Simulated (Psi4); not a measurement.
# wB97X-V/cc-pVDZ run of C4H4 (1-buten-3-yne)

What is the energy change on altering one bond length of C4H4 (1-buten-3-yne) at wB97X-V/cc-pVDZ? 

Program for the calculation: Psi4 1.11.

**What was measured.**

NIST CCCBDB quotes, for the gas: dipole moment 0.22 D.

The runs below are set against these values where they give the same quantity.

## 1. The structure to begin with

The species is C4H4 (8 atoms), meant as a singlet with charge 0. As SMILES, `C#CC=C`. Geometry: relaxed at PBE0-D4/def2-TZVP.

Bond lengths: C1–C2 1.203 Å, C2–C3 1.418 Å, C3–C4 1.332 Å, C1–H5 1.064 Å, C3–H6 1.087 Å, C4–H7 1.083 Å, C4–H8 1.083 Å. Angles: C1–C2–C3 178.4°, C2–C3–C4 124.2°, C2–C1–H5 179.5°, C2–C3–H6 116.0°, C4–C3–H6 119.8°, C3–C4–H7 120.7°, C3–C4–H8 121.4°, H7–C4–H8 117.8°.

## 2. A single-point energy at wB97X-V/cc-pVDZ

File c4h4.xyz:

```xyz
8
C4H4
C     -1.091410     1.580200    -0.894340
C     -0.344360     0.836000    -0.315100
C      0.557310    -0.009980     0.378930
C      0.447630    -1.336260     0.433930
H     -1.757270     2.231190    -1.409380
H      1.379720     0.485740     0.888310
H      1.169620    -1.929270     0.981270
H     -0.361240    -1.857610    -0.063610
```

File calc.py:

```python
import psi4

psi4.set_memory('2200 MB')
psi4.set_num_threads(1)
psi4.set_output_file('run.log', False)

with open('c4h4.xyz') as f:
    atoms = ''.join(f.readlines()[2:])
mol = psi4.geometry('0 1\n' + atoms + 'symmetry c1')

options = {'basis': 'cc-pVDZ', 'puream': True, 'e_convergence': 1e-09, 'd_convergence': 1e-08, 'scf_type': 'pk', 'dft_radial_points': 99, 'dft_spherical_points': 590}
psi4.set_options(options)

E = psi4.energy('WB97X-V', molecule=mol)
print(f'WB97X-V energy: {E:.10f} Eh')
for k, v in sorted(psi4.core.scalar_variables().items()):
    print(f'{k:45s} {v:18.10f}')
```

Command:

```sh
$ python calc.py
```

run.log:

```text
[...]
  Running in c1 symmetry.
[...]
  Nuclear repulsion =   90.450175795155275
[...]
  Multiplicity = 1
[...]
  Nalpha       = 14
  Nbeta        = 14
[...]
    Number of basis functions: 76
[...]
   @RKS iter   1:  -154.58766023842961   -8.58417e-01   5.39360e-03 ADIIS/DIIS
[...]
   @RKS iter  12:  -154.69013141912350   -1.33014e-11   5.16202e-09 DIIS
[...]
    Orbital Energies [Eh]
    ---------------------
    Doubly Occupied:
       1A    -10.311032     2A    -10.296541     3A    -10.288319
       4A    -10.282372     5A     -0.943568     6A     -0.864668
       7A     -0.743089     8A     -0.644490     9A     -0.605240
      10A     -0.558041    11A     -0.487037    12A     -0.448922
      13A     -0.379462    14A     -0.340988
[...]
  @RKS Final Energy:  -154.69013141912350
   => Energetics <=
    Nuclear Repulsion Energy =             90.4501757951552747
    One-Electron Energy =                -385.3768656285704992
    Two-Electron Energy =                 155.9763810216073239
    DFT Exchange-Correlation Energy =     -15.8517467523584514
    Empirical Dispersion Energy =           0.0000000000000000
    VV10 Nonlocal Energy =                  0.1119241450428744
    Total Energy =                       -154.6901314191235031
[...]
 Multipole Moments:
 ------------------------------------------------------------------------------------
     Multipole            Electronic (a.u.)      Nuclear  (a.u.)        Total (a.u.)
 ------------------------------------------------------------------------------------
 L = 1.  Multiply by 2.5417464519 to convert [e a0] to [Debye]
 Dipole X            :         -0.6691692            0.7451945            0.0760252
 Dipole Y            :          1.7252285           -1.8506709           -0.1254425
 Dipole Z            :         -0.6221450            0.6859619            0.0638169
 Magnitude           :                                                    0.1599633
[...]
```

Standard output:

```text
WB97X-V energy: -154.6901314191 Eh
CURRENT ENERGY                                   -154.6901314191
CURRENT REFERENCE ENERGY                         -154.6901314191
DD SOLVATION ENERGY                                 0.0000000000
DFT FUNCTIONAL TOTAL ENERGY                      -154.6901314191
DFT TOTAL ENERGY                                 -154.6901314191
DFT VV10 ENERGY                                     0.1119241450
DFT XC ENERGY                                     -15.8517467524
GRID ELECTRONS ALPHA                               13.9999999983
GRID ELECTRONS BETA                                13.9999999983
GRID ELECTRONS TOTAL                               27.9999999967
NUCLEAR REPULSION ENERGY                           90.4501757952
ONE-ELECTRON ENERGY                              -385.3768656286
PCM POLARIZATION ENERGY                             0.0000000000
PE ENERGY                                           0.0000000000
SCF ITERATION ENERGY                             -154.6901314191
SCF ITERATIONS                                     12.0000000000
SCF TOTAL ENERGY                                 -154.6901314191
TWO-ELECTRON ENERGY                               155.9763810216
XC GRID RADIAL POINTS                              99.0000000000
XC GRID SPHERICAL POINTS                          590.0000000000
XC GRID TOTAL POINTS                           442402.0000000000
```

It took 4.2 min on 1 thread of Intel Xeon at 2.50GHz (Skylake/Cascade Lake), shared host; peak memory 1.2 GiB.

## 3. The distorted shape

File job.inp:

```
memory 2.2 GB

molecule molecule1 {
  0 1
  C     -0.991517     1.482537    -0.817073
  C     -0.244467     0.738337    -0.237833
  C      0.657203    -0.107643     0.456197
  C      0.547523    -1.433923     0.511197
  H     -1.757270     2.231190    -1.409380
  H      1.479613     0.388077     0.965577
  H      1.269513    -2.026933     1.058537
  H     -0.261347    -1.955273     0.013657
  symmetry c1
  no_reorient
  no_com
}

set globals {
  puream true
  e_convergence 1e-09
  d_convergence 1e-08
  scf_type pk
  dft_radial_points 99
  dft_spherical_points 590
}

E = energy('wb97x-v/cc-pVDZ')
```

Command:

```sh
$ psi4 -n 1 job.inp job.out
```

job.out:

```text
[...]
  Running in c1 symmetry.
[...]
  Nuclear repulsion =   89.899816965977237
[...]
  Multiplicity = 1
[...]
  Nalpha       = 14
  Nbeta        = 14
[...]
    Number of basis functions: 76
[...]
   @RKS iter   1:  -154.56824856902017   -8.90591e-01   5.53263e-03 DIIS/ADIIS
[...]
   @RKS iter  12:  -154.67750178125377   -1.41824e-11   5.91489e-09 DIIS
[...]
    Orbital Energies [Eh]
    ---------------------
    Doubly Occupied:
       1A    -10.310396     2A    -10.295580     3A    -10.294720
       4A    -10.287133     5A     -0.942604     6A     -0.862016
       7A     -0.739371     8A     -0.627802     9A     -0.586930
      10A     -0.555382    11A     -0.485960    12A     -0.448092
      13A     -0.378523    14A     -0.340041
[...]
  @RKS Final Energy:  -154.67750178125377
   => Energetics <=
    Nuclear Repulsion Energy =             89.8998169659772373
    One-Electron Energy =                -384.3550669350404405
    Two-Electron Energy =                 155.4778016282531894
    DFT Exchange-Correlation Energy =     -15.8118971345409403
    Empirical Dispersion Energy =           0.0000000000000000
    VV10 Nonlocal Energy =                  0.1118436940971652
    Total Energy =                       -154.6775017812537669
[...]
 Multipole Moments:
 ------------------------------------------------------------------------------------
     Multipole            Electronic (a.u.)      Nuclear  (a.u.)        Total (a.u.)
 ------------------------------------------------------------------------------------
 L = 1.  Multiply by 2.5417464519 to convert [e a0] to [Debye]
 Dipole X            :         -0.9921955            1.0260476            0.0338520
 Dipole Y            :         -5.2079130            5.1266550           -0.0812579
 Dipole Z            :         -0.1643360            0.1952446            0.0309087
 Magnitude           :                                                    0.0932961
[...]
```

Wall time 4.5 min (1 thread of Intel Xeon at 2.50GHz (Skylake/Cascade Lake), shared host); peak memory 1.2 GiB.

## 4. What came out

At wB97X-V/cc-pVDZ:

| quantity | value |
| --- | --- |
| first shape: total energy | -154.69013 Eh |
| first shape: dipole moment | 0.41 D |
| first shape: HOMO energy | -9.28 eV |
| first shape: LUMO energy | 1.52 eV |
| first shape: HOMO–LUMO gap | 10.79 eV |
| distorted shape: total energy | -154.67750 Eh |
| distorted shape: dipole moment | 0.24 D |
| distorted shape: HOMO energy | -9.25 eV |
| distorted shape: LUMO energy | 1.55 eV |
| distorted shape: HOMO–LUMO gap | 10.80 eV |
| energy change with the C1–H5 bond stretched from 1.064 to 1.224 Å | 0.344 eV |

In words: With the C1–H5 bond stretched from 1.064 to 1.224 Å the energy rises by 0.34 eV (33.2 kJ/mol). The first shape isn't relaxed at this level, so the change isn't measured from a minimum. Experiment gives 0.22 D for the dipole moment (NIST CCCBDB), so the computed value is 0.19 D (85 %) too high.
